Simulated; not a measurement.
fcc Cu, treated with HSE06 (plane waves, PAW).

Run with plane-wave cutoff 520 eV, 16×16×16 k mesh, Fermi–Dirac smearing of a width set by the program, no spin polarisation, scalar-relativistic PAW data made under PBE.

Cell (relaxed at this level):

```
Cu
1.0
    0.00000     1.81626     1.81626
    1.81626     0.00000     1.81626
    1.81626     1.81626     0.00000
Cu
1
Direct
  0.00000   0.00000   0.00000
```

Q: Give the computed Poisson ratio, Young modulus, elastic constant C12, elastic constant C11 and elastic constant C44.

A: 
Poisson ratio: 0.324
Young modulus: 136 GPa
elastic constant C12: 112 GPa
elastic constant C11: 160 GPa
elastic constant C44: 84.4 GPa

Measured, for comparison: elastic constant C12 125 GPa, elastic constant C11 176 GPa, elastic constant C44 81.8 GPa (0 K, extrapolated to 0 K; zero-point effects included; as tabulated in Malica and Corso (2021), arXiv:2109.00459). Computed (rounded) less measured: elastic constant C12 -10 %, elastic constant C11 -9 %, elastic constant C44 +3 %.

Note: hybrids on metals are sensitive to the k mesh.

Elastic constants are with the ions relaxed.

Static lattice: no zero-point or thermal effects.
